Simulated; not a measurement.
# C₃H₄ClN: single points with varied inputs, part 2 of 2

Gaussian basis; the settings change from run to run. The steps go on from the part before.

**7. RPBE/def2-SVPD**

This run has charge +1, multiplicity 2, D3(BJ) with three-body dispersion, relativity set to none.

The input, in.yaml:

```yaml
crystal:
  periodic: [false, false, false]
  atoms:
    - {symbol: Cl, position_ang: [-0.878040, 2.096435, -0.831644]}
    - {symbol: C, position_ang: [0.397122, 0.832083, -0.869527]}
    - {symbol: C, position_ang: [0.074769, -0.247500, 0.042776]}
    - {symbol: C, position_ang: [-0.169064, -1.438409, 0.417739]}
    - {symbol: N, position_ang: [0.036395, -0.444408, 1.524742]}
    - {symbol: H, position_ang: [1.323377, 1.323208, -0.567725]}
    - {symbol: H, position_ang: [0.475779, 0.477935, -1.895618]}
    - {symbol: H, position_ang: [-0.284818, -2.500950, 0.310997]}
    - {symbol: H, position_ang: [-0.887021, -0.144696, 1.851161]}
basis:
  gaussian: {orbitals: def2-SVPD}
total_charge: 1
magnetization: {spin_polarized: true, initial_magnetization: 1}
hamiltonian: {xc: {name: RPBE}, dispersion: d3bjatm, pseudopotentials: {relativity: none}}
output: {forces: true}
```

Started as:

```console
$ dft run in.yaml --threads 2 --pin off --events-out ev --progress --plain --max-ram 4352MiB
```

Log (excerpt; [...] marks lines left out):

```text
Functional definition: RPBE
  name "RPBE"
  cite "Hammer, Hansen & Nørskov, Phys. Rev. B 59, 7413 (1999) doi:10.1103/PhysRevB.59.7413"
  cite "Perdew, Burke & Ernzerhof, Phys. Rev. Lett. 77, 3865 (1996) doi:10.1103/PhysRevLett.77.3865"
[...]
1214 factors; their error is unknown
[...]
mean field -17169.13564965 eV, -630.9540974667 hartree, gradient 2.1e-5 eV, S^2 0.752481; 6 other end points of the search recorded, 0 dependent functions left out
[...]
reference -17169.13569938 eV, -630.9540992940 hartree; 23, 22 occupied and 116, 117 virtual orbitals, 1214 factors
Total energy: -17170.12060757 eV, -630.9902940024 hartree
Atom 0 at    -0.878040     2.096435    -0.831644 Å, force    -0.192919     0.006140     0.210052 eV/Å
Atom 1 at     0.397122     0.832083    -0.869527 Å, force    -0.566741     0.296754    -0.256459 eV/Å
Atom 2 at     0.074769    -0.247500     0.042776 Å, force     1.656130     4.105166     0.093693 eV/Å
Atom 3 at    -0.169064    -1.438409     0.417739 Å, force     0.146316    -2.708122     2.676524 eV/Å
Atom 4 at     0.036395    -0.444408     1.524742 Å, force    -1.281085    -1.190124    -3.914352 eV/Å
Atom 5 at     1.323377     1.323208    -0.567725 Å, force     0.609478     0.115722     0.229900 eV/Å
Atom 6 at     0.475779     0.477935    -1.895618 Å, force     0.104886    -0.277270    -0.517539 eV/Å
Atom 7 at    -0.284818    -2.500950     0.310997 Å, force    -0.293619    -0.786776    -0.024247 eV/Å
Atom 8 at    -0.887021    -0.144696     1.851161 Å, force    -0.182445     0.438511     1.502429 eV/Å
Dipole moment:     0.184390    -1.037718     0.282071 e Å
```

It took 8.5 s on 2 threads of Intel Xeon Platinum 8488C, shared host.

Largest force 4.428 eV/Å, ⟨S²⟩ 0.752.

**8. HSE06/cc-pVTZ-DK**

Options: density fitting with def2-universal-jkfit, relativity set to scalar.

in.yaml, as its differences from that of step 7:

```diff
@@ -13,6 +13,4 @@
 basis:
-  gaussian: {orbitals: def2-SVPD}
-total_charge: 1
-magnetization: {spin_polarized: true, initial_magnetization: 1}
-hamiltonian: {xc: {name: RPBE}, dispersion: d3bjatm, pseudopotentials: {relativity: none}}
+  gaussian: {orbitals: cc-pVTZ-DK, fitting: {mean_field: def2-universal-jkfit}}
+hamiltonian: {xc: {name: HSE06}, pseudopotentials: {relativity: scalar}}
 output: {forces: true}
```

The command is unchanged.

Log (excerpt; [...] marks lines left out):

```text
Functional definition: HSE06
  name "HSE06"
  cite "Heyd, Scuseria & Ernzerhof, J. Chem. Phys. 118, 8207 (2003) doi:10.1063/1.1564060"
  cite "Krukau, Vydrov, Izmaylov & Scuseria, J. Chem. Phys. 125, 224106 (2006) doi:10.1063/1.2404663"
  cite "Heyd & Scuseria, J. Chem. Phys. 120, 7274 (2004) doi:10.1063/1.1668634"
  cite "Ernzerhof & Perdew, J. Chem. Phys. 109, 3313 (1998) doi:10.1063/1.476928"
  cite "Perdew, Burke & Ernzerhof, Phys. Rev. Lett. 77, 3865 (1996) doi:10.1103/PhysRevLett.77.3865"
  parent pbe
[...]
  # The whole range is PBE's own exchange, as in plane waves. The composition of these papers is wPBEh.
[...]
502 factors; integrals over basis functions are off by at most 9.4e-1 eV
502 factors; integrals over basis functions are off by at most 1.8e-7 eV
[...]
Total energy: -17217.94217708 eV, -632.7477042673 hartree
Relativity: scalar
Atom 0 at    -0.878040     2.096435    -0.831644 Å, force    -0.088236     0.100903    -0.007207 eV/Å
Atom 1 at     0.397122     0.832083    -0.869527 Å, force     0.106809    -0.104063    -0.020542 eV/Å
Atom 2 at     0.074769    -0.247500     0.042776 Å, force    -0.003063     0.033709    -0.048772 eV/Å
Atom 3 at    -0.169064    -1.438409     0.417739 Å, force    -0.014963    -0.082887    -0.035312 eV/Å
Atom 4 at     0.036395    -0.444408     1.524742 Å, force     0.019902     0.027765     0.130363 eV/Å
Atom 5 at     1.323377     1.323208    -0.567725 Å, force    -0.023093    -0.004240    -0.007268 eV/Å
Atom 6 at     0.475779     0.477935    -1.895618 Å, force    -0.001518     0.014528     0.019652 eV/Å
Atom 7 at    -0.284818    -2.500950     0.310997 Å, force    -0.002676     0.025738    -0.000176 eV/Å
Atom 8 at    -0.887021    -0.144696     1.851161 Å, force     0.006837    -0.011454    -0.030737 eV/Å
Dipole moment:     0.022678    -0.302581    -0.311029 e Å
```

It took 6.5 s on 2 threads of Intel Xeon Platinum 8488C, shared host.

Largest force 0.151 eV/Å, dipole 2.09 D.

**9. SPW92/aug-cc-pVTZ**

Set apart from the defaults: a grid of angular degree 11, the search for lower states set to off.

in.yaml, as its differences from that of step 8:

```diff
@@ -13,4 +13,4 @@
 basis:
-  gaussian: {orbitals: cc-pVTZ-DK, fitting: {mean_field: def2-universal-jkfit}}
-hamiltonian: {xc: {name: HSE06}, pseudopotentials: {relativity: scalar}}
-output: {forces: true}
+  gaussian: {orbitals: aug-cc-pVTZ, final_grid: {core_spheres: 5, valence_spheres: 4, degree: 11}}
+hamiltonian: {xc: {name: SPW92}}
+scf: {lower_state_search: off}
```

Same command.

Log (excerpt; [...] marks lines left out):

```text
Functional definition: SPW92
  name "SPW92"
  cite "Dirac, Proc. Camb. Phil. Soc. 26, 376 (1930) doi:10.1017/S0305004100016108"
  cite "Slater, Phys. Rev. 81, 385 (1951) doi:10.1103/PhysRev.81.385"
  cite "Perdew & Wang, Phys. Rev. B 45, 13244 (1992) doi:10.1103/PhysRevB.45.13244"
[...]
1396 factors; their error is unknown
[...]
mean field -17105.74737666 eV, -628.6246214002 hartree, gradient 2.3e-6 eV, S^2 0.000000; 0 other end points of the search recorded, 0 dependent functions left out
reference -17105.74743622 eV, -628.6246235890 hartree; 23, 23 occupied and 303, 303 virtual orbitals, 1396 factors
Total energy: -17105.74743622 eV, -628.6246235890 hartree
Checks for a lower state left out: stability, starts, cluster_reference, orbital_swaps, neighbouring_geometries, increment
```

Run time: 9 s. Hardware: 2 threads of Intel Xeon Platinum 8488C, shared host; peak memory 1.1 GiB.

**10. PBE/def2-TZVP**

in.yaml, as its differences from that of step 9:

```diff
@@ -13,4 +13,4 @@
 basis:
-  gaussian: {orbitals: aug-cc-pVTZ, final_grid: {core_spheres: 5, valence_spheres: 4, degree: 11}}
-hamiltonian: {xc: {name: SPW92}}
-scf: {lower_state_search: off}
+  gaussian: {orbitals: def2-TZVP}
+hamiltonian: {xc: {name: PBE}}
+output: {forces: true}
```

Same command.

Log (excerpt; [...] marks lines left out):

```text
Functional definition: PBE
  name "PBE"
  cite "Perdew, Burke & Ernzerhof, Phys. Rev. Lett. 77, 3865 (1996) doi:10.1103/PhysRevLett.77.3865"
  parent pbe
[...]
1127 factors; their error is unknown
[...]
mean field -17176.49200859 eV, -631.2244386713 hartree, gradient 2.7e-5 eV, S^2 0.000000; 0 other end points of the search recorded, 0 dependent functions left out
[...]
reference -17176.49204533 eV, -631.2244400214 hartree; 23, 23 occupied and 162, 162 virtual orbitals, 1127 factors
Total energy: -17176.49204533 eV, -631.2244400214 hartree
Atom 0 at    -0.878040     2.096435    -0.831644 Å, force    -0.334829     0.363438    -0.006163 eV/Å
Atom 1 at     0.397122     0.832083    -0.869527 Å, force     0.080786    -0.257495     0.074917 eV/Å
Atom 2 at     0.074769    -0.247500     0.042776 Å, force     0.166505     0.752593    -0.608533 eV/Å
Atom 3 at    -0.169064    -1.438409     0.417739 Å, force    -0.222488    -0.819981     0.020147 eV/Å
Atom 4 at     0.036395    -0.444408     1.524742 Å, force     0.459132     0.049645     0.602178 eV/Å
Atom 5 at     1.323377     1.323208    -0.567725 Å, force     0.236248     0.136261     0.066281 eV/Å
Atom 6 at     0.475779     0.477935    -1.895618 Å, force     0.038785    -0.084913    -0.257022 eV/Å
Atom 7 at    -0.284818    -2.500950     0.310997 Å, force    -0.018963    -0.268678    -0.031168 eV/Å
Atom 8 at    -0.887021    -0.144696     1.851161 Å, force    -0.405176     0.129129     0.139363 eV/Å
Dipole moment:     0.008530    -0.289650    -0.304751 e Å
```

It took 3.5 s on 2 threads of Intel Xeon Platinum 8488C, shared host.

Largest force 0.982 eV/Å, dipole 2.02 D.

**11. All runs side by side**

| level | charge | multiplicity | geometry | functions | energy (eV) | time |
| --- | --- | --- | --- | --- | --- | --- |
| B3LYP5/def2-SVPD | 0 | 1 | scaled | 139 | -17173.331 | 21 s |
| PBE-QIDH/6-31G | 0 | 1 | relaxed, point charge | 57 | -17164.562 | 5.5 s |
| LC-wPBE/def2-mTZVP | 0 | 3 | relaxed | 110 | -17177.163 | 7 s |
| r2SCANh/def2-TZVP | 0 | 1 | relaxed | 185 | -17183.501 | 12 s |
| wB97/cc-pVTZ-DK | 0 | 1 | relaxed | 210 | -17227.326 | 12 s |
| RPBE/def2-SVPD | 1 | 2 | relaxed | 139 | -17170.121 | 8.5 s |
| HSE06/cc-pVTZ-DK | 0 | 1 | relaxed | 210 | -17217.942 | 6.5 s |
| SPW92/aug-cc-pVTZ | 0 | 1 | relaxed | 326 | -17105.747 | 9 s |
| PBE/def2-TZVP | 0 | 1 | relaxed | 185 | -17176.492 | 3.5 s |

**12. Summary of results**

The summary covers parts 1 to 2.

| quantity | value |
| --- | --- |
| runs | 9 |
| quickest | PBE/def2-TZVP, 3.5 s |
| slowest | B3LYP5/def2-SVPD, 21 s |
| spread of total energies, same state and geometry | 121.6 eV |
| dipole, same state and geometry | 2.02 to 2.17 D |

Run time spans a factor of 6, from PBE/def2-TZVP to B3LYP5/def2-SVPD. The jobs differ in tasks and options as well as level. Total energies at one charge and spin differ by 122 eV between levels, so only differences within one level mean anything. Some of these runs are scalar-relativistic and others not, which shifts the totals of all-electron atoms past neon by eV; core potentials, where a basis has them, take the core out of the total altogether. At the PBE0-D4/def2-TZVP geometry and in the same state, runs without warnings or point charges leave forces up to 0.98 eV/Å (PBE/def2-TZVP). At that geometry and state the dipole changes by 7 % between the lowest and highest value.
